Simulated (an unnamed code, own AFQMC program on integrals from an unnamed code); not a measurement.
# Si2 (singlet): AFQMC on the coupled-cluster ladder at distance Si1–Si2 = 2.758 Å, 6-31G

How near does AFQMC come to the top of the ladder for Si2 (singlet)?

The runs use the unnamed code, Gaussian basis, and an in-house AFQMC program on its integrals; all values are calculated; 6-31G, frozen cores.

To be run: Full CI; PBE (unrestricted); CCSD(T) on RHF; r2SCAN (unrestricted); Full CI; PBE0 (unrestricted); B3LYP (unrestricted); CCSDT(Q) on RHF; CCSDTQ on RHF; wB97M-V (unrestricted); B2PLYP (unrestricted); Phaseless AFQMC, CISD trial on RHF; UHF; CCSD(T) on UHF; Full CI in the symmetry of the determinant; CCSDT(Q) on UHF; CCSDTQ on UHF; Phaseless AFQMC, CISD trial on UHF.

13 further runs of the same task are left out: 3 for a known fault of the program, 10 that didn't finish.

### 1 What is computed

The geometry derives from a PBE0/def2-TZVP stationary point (not a proven minimum). One bond is set to the value named and the two fragments are kept rigid.

2 atoms, charge 0, spin multiplicity 1.

Atoms are counted from 1 here; the program's logs count them from 0.

No contacts short enough for the rule that draws bonds.

### 2 Full CI

File in.yaml:

```yaml
crystal:
  periodic: [false, false, false]
  atoms:
    - {symbol: Si, position_ang: [0.000000, 0.000000, 0.000000]}
    - {symbol: Si, position_ang: [0.000000, 0.000000, 2.758000]}
basis:
  gaussian: {orbitals: 6-31G}
correlation: {method: fci, electrons: outside_noble_gas}
```

On the command line:

```bash
$ dft run in.yaml --threads 1 --pin off --events-out ev --progress --plain --max-ram 24576MiB --backend cuda --devices 0, --max-vram 18GiB
```

Output:

```text
Functional definition: HF
  name "HF"
  cite "Fock, Z. Phys. 61, 126 (1930) doi:10.1007/BF01340294"
  parent pbe
  exchange = exact_x
  correlation = 0
497 factors; integrals over basis functions are off by at most 6.8e-8 eV
mean field evaluation 1: about -15717.8171 eV, gradient 3.1e0 eV
mean field evaluation 2: about -15717.8181 eV, gradient 3.1e0 eV
mean field evaluation 4: about -15717.9008 eV, gradient 1.2e-1 eV
mean field evaluation 8: about -15717.9008 eV, gradient 7.3e-5 eV
mean field evaluation 16: about -15717.9008 eV, gradient 1.0e-6 eV
mean field -15717.90077438 eV, -577.6221994826 hartree, gradient 1.4e-6 eV, S^2 0.000000; 2 other end points of the search recorded, 0 dependent functions left out; unrestricted orbitals would lower it
mean field evaluation 32: about -15719.1796 eV, gradient 4.9e-2 eV
unrestricted determinant -15719.18258069 eV, -577.6693049957 hartree, S^2 1.7852
10 core orbitals not correlated: weight in the atoms' cores, before any rotation towards them, 1.000 or more for the frozen orbitals, at most 0.000 for the correlated occupied ones
reference -15717.90077438 eV, -577.6221994826 hartree; 4, 4 occupied and 12, 12 virtual orbitals, 497 factors
state -15721.49591095 eV, -577.7543183148 hartree
Total energy: -15721.49591095 eV, -577.7543183148 hartree
```

It took 18 s on 1 × NVIDIA H100 80GB HBM3 with 1 thread of AMD EPYC 7R13 (Zen 3), shared host; peak host memory 1.5 GiB.

From the report: 414,864 determinants, symmetry Ag.

### 3 PBE (unrestricted)

Edit in.yaml of step 2 so:

```diff
@@ -7,2 +7,4 @@
   gaussian: {orbitals: 6-31G}
-correlation: {method: fci, electrons: outside_noble_gas}
+magnetization: {spin_polarized: true, initial_magnetization: 0}
+hamiltonian: {xc: {name: PBE}}
+output: {orbitals: {seedname: orbitals}}
```

On the command line:

```bash
$ dft run in.yaml --threads 1 --pin off --events-out ev --progress --plain --max-ram 8192MiB --backend cpu
```

Output, shortened:

```text
Functional definition: PBE
  name "PBE"
  cite "Perdew, Burke & Ernzerhof, Phys. Rev. Lett. 77, 3865 (1996) doi:10.1103/PhysRevLett.77.3865"
  parent pbe
[...]
280 factors; integrals over basis functions are off by at most 2.1e-4 eV
[...]
mean field -15741.37923080 eV, -578.4850168419 hartree, gradient 2.2e-6 eV, S^2 1.000001; 14 other end points of the search recorded, 0 dependent functions left out
reference -15741.37925578 eV, -578.4850177597 hartree; 14, 14 occupied and 12, 12 virtual orbitals, 280 factors
Total energy: -15741.37925578 eV, -578.4850177597 hartree
```

Wall time 3.3 s (1 thread of AMD EPYC 7R13 (Zen 3), shared host); peak memory 1.5 GiB.

From the report: ⟨S²⟩ of the determinant 1.000 (pure singlet: 0.00). The determinant is far from a pure spin state, so its energy mixes those of several spin states (harmless only where they are near-degenerate, as at dissociation).

### 4 CCSD(T) on RHF

File in.yaml:

```yaml
crystal:
  periodic: [false, false, false]
  atoms:
    - {symbol: Si, position_ang: [0.000000, 0.000000, 0.000000]}
    - {symbol: Si, position_ang: [0.000000, 0.000000, 2.758000]}
basis:
  gaussian: {orbitals: 6-31G}
magnetization: {spin_polarized: false}
correlation: {method: ccsd_t, electrons: outside_noble_gas, hamiltonian_folder: ham}
```

On the command line:

```bash
$ dft run in.yaml --threads 1 --pin off --events-out ev --progress --plain --max-ram 24576MiB --backend cuda --devices 0, --max-vram 18GiB
```

Output, shortened:

```text
Functional definition: HF
  name "HF"
  cite "Fock, Z. Phys. 61, 126 (1930) doi:10.1007/BF01340294"
  parent pbe
[...]
280 factors; integrals over basis functions are off by at most 2.1e-4 eV
[...]
mean field -15717.90072736 eV, -577.6221977548 hartree, gradient 9.8e-7 eV, S^2 0.000000; 4 other end points of the search recorded, 0 dependent functions left out; unrestricted orbitals would lower it
[...]
determinant -15717.90072736 eV, -577.6221977548 hartree, with singles and doubles -15721.25657888 eV, -577.7455230235 hartree
determinant -15716.04917401 eV, -577.5541544243 hartree, with singles and doubles -15720.51655949 eV, -577.7183278124 hartree
determinant -15714.52534060 eV, -577.4981545790 hartree, with singles and doubles -15716.62971353 eV, -577.5754888581 hartree
[...]
unrestricted determinant -15719.18252829 eV, -577.6693030702 hartree, S^2 1.7852
10 core orbitals not correlated: weight in the atoms' cores, before any rotation towards them, 1.000 or more for the frozen orbitals, at most 0.000 for the correlated occupied ones
reference -15717.90072736 eV, -577.6221977548 hartree; 4, 4 occupied and 12, 12 virtual orbitals, 280 factors
second order -2.73873868 eV of doubles, -0.00000000 eV of singles
cycle   1  -2.98932605 eV  change   -3.7e-1 eV  update   9.3e-2
[...]
cycle  16  -3.35696677 eV  change    5.0e-6 eV  update   2.7e-6
perturbative correction -0.12403955 eV, -0.0045583694 hartree
WARN: these amplitudes may be one of several solutions (largest doubles amplitude 0.32, level shift 0.49 eV)
Total energy: -15721.38173369 eV, -577.7501223777 hartree
```

Run time: 5.5 s. Hardware: 1 × NVIDIA H100 80GB HBM3 with 1 thread of AMD EPYC 7R13 (Zen 3), shared host; peak host memory 1.5 GiB.

From the report: correlation -3.4810 eV; T1 0.020; largest double amplitude 0.32. The report flags that the cluster equations may have other roots.

This run also writes the integrals to the folder ham.

### 5 r2SCAN (unrestricted)

File in.yaml:

```yaml
crystal:
  periodic: [false, false, false]
  atoms:
    - {symbol: Si, position_ang: [0.000000, 0.000000, 0.000000]}
    - {symbol: Si, position_ang: [0.000000, 0.000000, 2.758000]}
basis:
  gaussian: {orbitals: 6-31G}
magnetization: {spin_polarized: true, initial_magnetization: 0}
hamiltonian: {xc: {name: r2SCAN}}
```

On the command line:

```bash
$ dft run in.yaml --threads 1 --pin off --events-out ev --progress --plain --max-ram 8192MiB --backend cpu
```

Output, shortened:

```text
Functional definition: r2SCAN
  name "r2SCAN"
  cite "Furness, Kaplan, Ning, Perdew & Sun, J. Phys. Chem. Lett. 11, 8208 (2020) doi:10.1021/acs.jpclett.0c02405"
  cite "Furness, Kaplan, Ning, Perdew & Sun, J. Phys. Chem. Lett. 11, 9248 (2020) doi:10.1021/acs.jpclett.0c03077"
  parent r2scan
[...]
280 factors; integrals over basis functions are off by at most 2.1e-4 eV
[...]
mean field -15747.60902693 eV, -578.7139576270 hartree, gradient 7.8e-6 eV, S^2 1.000002; 17 other end points of the search recorded, 0 dependent functions left out
reference -15747.60903701 eV, -578.7139579973 hartree; 14, 14 occupied and 12, 12 virtual orbitals, 280 factors
Total energy: -15747.60903701 eV, -578.7139579973 hartree
```

It took 7 s on 1 thread of AMD EPYC 7R13 (Zen 3), shared host; peak memory 1.5 GiB.

From the report: ⟨S²⟩ of the determinant 1.000 (pure singlet: 0.00). The determinant is far from a pure spin state, so its energy mixes those of several spin states (harmless only where they are near-degenerate, as at dissociation).

### 6 Full CI

File in.yaml:

```yaml
hamiltonian:
  integrals:
    folder: ../ham
correlation: {method: fci}
```

On the command line:

```bash
$ dft run in.yaml --threads 1 --pin off --events-out ev --progress --plain --max-ram 24576MiB --backend cuda --devices 0, --max-vram 18GiB
```

Output:

```text
Functional definition: HF
  name "HF"
  cite "Fock, Z. Phys. 61, 126 (1930) doi:10.1007/BF01340294"
  parent pbe
  exchange = exact_x
  correlation = 0
reference -15717.90072736 eV, -577.6221977548 hartree; 4, 4 occupied and 12, 12 virtual orbitals, 280 factors
state -15721.49588361 eV, -577.7543173099 hartree
Total energy: -15721.49588361 eV, -577.7543173099 hartree
```

Run time: 6.5 s. Hardware: 1 × NVIDIA H100 80GB HBM3 with 1 thread of AMD EPYC 7R13 (Zen 3), shared host; peak host memory 1.5 GiB.

From the report: 414,864 determinants.

### 7 PBE0 (unrestricted)

File in.yaml:

```yaml
crystal:
  periodic: [false, false, false]
  atoms:
    - {symbol: Si, position_ang: [0.000000, 0.000000, 0.000000]}
    - {symbol: Si, position_ang: [0.000000, 0.000000, 2.758000]}
basis:
  gaussian: {orbitals: 6-31G}
magnetization: {spin_polarized: true, initial_magnetization: 0}
hamiltonian: {xc: {name: PBE0}}
output: {orbitals: {seedname: orbitals}}
```

On the command line:

```bash
$ dft run in.yaml --threads 1 --pin off --events-out ev --progress --plain --max-ram 8192MiB --backend cpu
```

Output, shortened:

```text
Functional definition: PBE0
  name "PBE0"
  cite "Adamo & Barone, J. Chem. Phys. 110, 6158 (1999) doi:10.1063/1.478522"
  cite "Perdew, Burke & Ernzerhof, Phys. Rev. Lett. 77, 3865 (1996) doi:10.1103/PhysRevLett.77.3865"
  parent pbe
[...]
280 factors; integrals over basis functions are off by at most 2.1e-4 eV
[...]
mean field -15742.41899152 eV, -578.5232273435 hartree, gradient 7.7e-7 eV, S^2 1.000000; 16 other end points of the search recorded, 0 dependent functions left out
reference -15742.41901058 eV, -578.5232280438 hartree; 14, 14 occupied and 12, 12 virtual orbitals, 280 factors
Total energy: -15742.41901058 eV, -578.5232280438 hartree
```

Wall time 3.1 s (1 thread of AMD EPYC 7R13 (Zen 3), shared host); peak memory 1.5 GiB.

From the report: ⟨S²⟩ of the determinant 1.000 (pure singlet: 0.00). The determinant is far from a pure spin state, so its energy mixes those of several spin states (harmless only where they are near-degenerate, as at dissociation).

### 8 B3LYP (unrestricted)

Edit in.yaml of step 7 so:

```diff
@@ -8,3 +8,2 @@
 magnetization: {spin_polarized: true, initial_magnetization: 0}
-hamiltonian: {xc: {name: PBE0}}
-output: {orbitals: {seedname: orbitals}}
+hamiltonian: {xc: {name: B3LYP}}
```

The command is unchanged.

Output, shortened:

```text
Functional definition: B3LYP
  name "B3LYP"
  cite "Stephens, Devlin, Chabalowski & Frisch, J. Phys. Chem. 98, 11623 (1994) doi:10.1021/j100096a001"
  cite "Becke, Phys. Rev. A 38, 3098 (1988) doi:10.1103/PhysRevA.38.3098"
  cite "Lee, Yang & Parr, Phys. Rev. B 37, 785 (1988) doi:10.1103/PhysRevB.37.785"
  cite "Vosko, Wilk & Nusair, Can. J. Phys. 58, 1200 (1980) doi:10.1139/p80-159"
[...]
280 factors; integrals over basis functions are off by at most 2.1e-4 eV
[...]
mean field -15750.23165898 eV, -578.8103375770 hartree, gradient 1.3e-5 eV, S^2 1.000000; 16 other end points of the search recorded, 0 dependent functions left out
reference -15750.23183584 eV, -578.8103440765 hartree; 14, 14 occupied and 12, 12 virtual orbitals, 280 factors
Total energy: -15750.23183584 eV, -578.8103440765 hartree
```

It took 3.5 s on 1 thread of AMD EPYC 7R13 (Zen 3), shared host; peak memory 1.5 GiB.

From the report: ⟨S²⟩ of the determinant 1.000 (pure singlet: 0.00). The determinant is far from a pure spin state, so its energy mixes those of several spin states (harmless only where they are near-degenerate, as at dissociation).

### 9 CCSDT(Q) on RHF

Edit in.yaml of step 8 so:

```diff
@@ -7,3 +7,3 @@
   gaussian: {orbitals: 6-31G}
-magnetization: {spin_polarized: true, initial_magnetization: 0}
-hamiltonian: {xc: {name: B3LYP}}
+magnetization: {spin_polarized: false}
+correlation: {method: ccsdt_q, electrons: outside_noble_gas}
```

On the command line:

```bash
$ dft run in.yaml --threads 1 --pin off --events-out ev --progress --plain --max-ram 24576MiB --backend cuda --devices 0, --max-vram 18GiB
```

Output, shortened:

```text
Functional definition: HF
  name "HF"
  cite "Fock, Z. Phys. 61, 126 (1930) doi:10.1007/BF01340294"
  parent pbe
[...]
497 factors; integrals over basis functions are off by at most 6.8e-8 eV
[...]
mean field -15717.90077438 eV, -577.6221994826 hartree, gradient 1.4e-6 eV, S^2 0.000000; 4 other end points of the search recorded, 0 dependent functions left out; unrestricted orbitals would lower it
[...]
determinant -15717.90077438 eV, -577.6221994826 hartree, with singles and doubles -15721.25658506 eV, -577.7455232505 hartree
determinant -15716.04926331 eV, -577.5541577060 hartree, with singles and doubles -15720.51659152 eV, -577.7183289895 hartree
determinant -15714.52546477 eV, -577.4981591424 hartree, with singles and doubles -15716.62980372 eV, -577.5754921724 hartree
[...]
unrestricted determinant -15719.18258071 eV, -577.6693049966 hartree, S^2 1.7852
10 core orbitals not correlated: weight in the atoms' cores, before any rotation towards them, 1.000 or more for the frozen orbitals, at most 0.000 for the correlated occupied ones
reference -15717.90077438 eV, -577.6221994826 hartree; 4, 4 occupied and 12, 12 virtual orbitals, 497 factors
second order -2.73879368 eV of doubles, -0.00000000 eV of singles
cycle   1  -2.98932243 eV  change   -3.7e-1 eV  update   1.0e-1
[...]
cycle  32  -3.49905160 eV  change    4.7e-8 eV  update   4.8e-7
perturbative correction -0.05016511 eV, -0.0018435338 hartree
WARN: these amplitudes may be one of several solutions (largest doubles amplitude 0.32, level shift 0.49 eV)
Total energy: -15721.44999109 eV, -577.7526307908 hartree
```

Run time: 5.5 s. Hardware: 1 × NVIDIA H100 80GB HBM3 with 1 thread of AMD EPYC 7R13 (Zen 3), shared host; peak host memory 1.5 GiB.

From the report: correlation -3.5492 eV; T1 0.019; largest double amplitude 0.32. The report flags that the cluster equations may have other roots.

### 10 CCSDTQ on RHF

Edit in.yaml of step 9 so:

```diff
@@ -8,2 +8,2 @@
 magnetization: {spin_polarized: false}
-correlation: {method: ccsdt_q, electrons: outside_noble_gas}
+correlation: {method: ccsdtq, electrons: outside_noble_gas}
```

The command is unchanged.

Output, shortened:

```text
Functional definition: HF
  name "HF"
  cite "Fock, Z. Phys. 61, 126 (1930) doi:10.1007/BF01340294"
  parent pbe
[...]
497 factors; integrals over basis functions are off by at most 6.8e-8 eV
[...]
mean field -15717.90077438 eV, -577.6221994826 hartree, gradient 1.4e-6 eV, S^2 0.000000; 4 other end points of the search recorded, 0 dependent functions left out; unrestricted orbitals would lower it
[...]
determinant -15717.90077438 eV, -577.6221994826 hartree, with singles and doubles -15721.25658506 eV, -577.7455232505 hartree
determinant -15716.04926331 eV, -577.5541577060 hartree, with singles and doubles -15720.51659152 eV, -577.7183289895 hartree
determinant -15714.52546477 eV, -577.4981591424 hartree, with singles and doubles -15716.62980372 eV, -577.5754921724 hartree
[...]
unrestricted determinant -15719.18258071 eV, -577.6693049966 hartree, S^2 1.7852
10 core orbitals not correlated: weight in the atoms' cores, before any rotation towards them, 1.000 or more for the frozen orbitals, at most 0.000 for the correlated occupied ones
reference -15717.90077438 eV, -577.6221994826 hartree; 4, 4 occupied and 12, 12 virtual orbitals, 497 factors
second order -2.73879368 eV of doubles, -0.00000000 eV of singles
cycle   1  -2.98932217 eV  change   -3.7e-1 eV  update   1.0e-1
[...]
cycle  16  -3.58613117 eV  change    2.0e-7 eV  update   1.6e-7
WARN: these amplitudes may be one of several solutions (largest doubles amplitude 0.84, level shift 0.49 eV)
Total energy: -15721.48690555 eV, -577.7539873724 hartree
```

Run time: 7 s. Hardware: 1 × NVIDIA H100 80GB HBM3 with 1 thread of AMD EPYC 7R13 (Zen 3), shared host; peak host memory 1.5 GiB.

From the report: correlation -3.5861 eV; T1 0.019; largest double amplitude 0.84. The report flags that the cluster equations may have other roots.

### 11 wB97M-V (unrestricted)

File in.yaml:

```yaml
crystal:
  periodic: [false, false, false]
  atoms:
    - {symbol: Si, position_ang: [0.000000, 0.000000, 0.000000]}
    - {symbol: Si, position_ang: [0.000000, 0.000000, 2.758000]}
basis:
  gaussian: {orbitals: 6-31G}
magnetization: {spin_polarized: true, initial_magnetization: 0}
hamiltonian: {xc: {name: wB97M-V}}
output: {orbitals: {seedname: orbitals}}
```

On the command line:

```bash
$ dft run in.yaml --threads 1 --pin off --events-out ev --progress --plain --max-ram 8192MiB --backend cpu
```

Output, shortened:

```text
Functional definition: wB97M-V
  name "wB97M-V"
  cite "Mardirossian & Head-Gordon, J. Chem. Phys. 144, 214110 (2016) doi:10.1063/1.4952647"
  cite "Becke, J. Chem. Phys. 107, 8554 (1997) doi:10.1063/1.475007"
  cite "Vydrov & Van Voorhis, J. Chem. Phys. 133, 244103 (2010) doi:10.1063/1.3521275"
  # Of w^i u^j: cxij and so on, Table III.
[...]
  gx(w, u) = 1 - cx + cx01*u + cx10*w
  gss(w, u) = css00 + css04*u^4 + css10*w + css20*w^2 + css43*w^4*u^3
  gos(w, u) = cos00 + cos10*w + (cos20 + cos21*u)*w^2 + (cos60 + cos61*u)*w^6
[...]
      + integral(e_c_pw_mod_opposite_spin*gos(b97_w_opposite, b97_u_opposite)) + vv10(b, c)
280 factors; integrals over basis functions are off by at most 2.1e-4 eV
128 factors; integrals over basis functions are off by at most 2.8e-6 eV
[...]
mean field -15747.87158920 eV, -578.7236066123 hartree, gradient 1.9e-5 eV, S^2 1.007966; 12 other end points of the search recorded, 0 dependent functions left out
reference -15747.87161909 eV, -578.7236077108 hartree; 14, 14 occupied and 12, 12 virtual orbitals, 280 factors
Total energy: -15747.87161909 eV, -578.7236077108 hartree
```

It took 10 s on 1 thread of AMD EPYC 7R13 (Zen 3), shared host; peak memory 1.5 GiB.

From the report: ⟨S²⟩ of the determinant 1.008 (pure singlet: 0.00). The determinant is far from a pure spin state, so its energy mixes those of several spin states (harmless only where they are near-degenerate, as at dissociation).

### 12 B2PLYP (unrestricted)

Edit in.yaml of step 11 so:

```diff
@@ -8,3 +8,3 @@
 magnetization: {spin_polarized: true, initial_magnetization: 0}
-hamiltonian: {xc: {name: wB97M-V}}
-output: {orbitals: {seedname: orbitals}}
+hamiltonian: {xc: {name: B2PLYP}}
+correlation: {electrons: outside_noble_gas}
```

Launched as before.

Output, shortened:

```text
Functional definition: B2PLYP
  name "B2PLYP"
  cite "Grimme, J. Chem. Phys. 124, 034108 (2006) doi:10.1063/1.2148954"
  cite "Becke, Phys. Rev. A 38, 3098 (1988) doi:10.1103/PhysRevA.38.3098"
  cite "Lee, Yang & Parr, Phys. Rev. B 37, 785 (1988) doi:10.1103/PhysRevB.37.785"
[...]
280 factors; integrals over basis functions are off by at most 2.1e-4 eV
[...]
mean field -15740.89831432 eV, -578.4673434873 hartree, gradient 1.7e-6 eV, S^2 1.015988; 13 other end points of the search recorded, 0 dependent functions left out
10 core orbitals not correlated: weight in the atoms' cores, before any rotation towards them, 1.000 or more for the frozen orbitals, at most 0.000 for the correlated occupied ones
reference -15740.89843178 eV, -578.4673478036 hartree; 4, 4 occupied and 12, 12 virtual orbitals, 280 factors
second order -2.56960993 eV of doubles, -0.00000000 eV of singles
Total energy: -15741.59222646 eV, -578.4928442878 hartree
```

Wall time 3.6 s (1 thread of AMD EPYC 7R13 (Zen 3), shared host); peak memory 1.5 GiB.

From the report: ⟨S²⟩ of the determinant 1.016 (pure singlet: 0.00). The determinant is far from a pure spin state, so its energy mixes those of several spin states (harmless only where they are near-degenerate, as at dissociation).

(Part 1 of 2 ends here.)
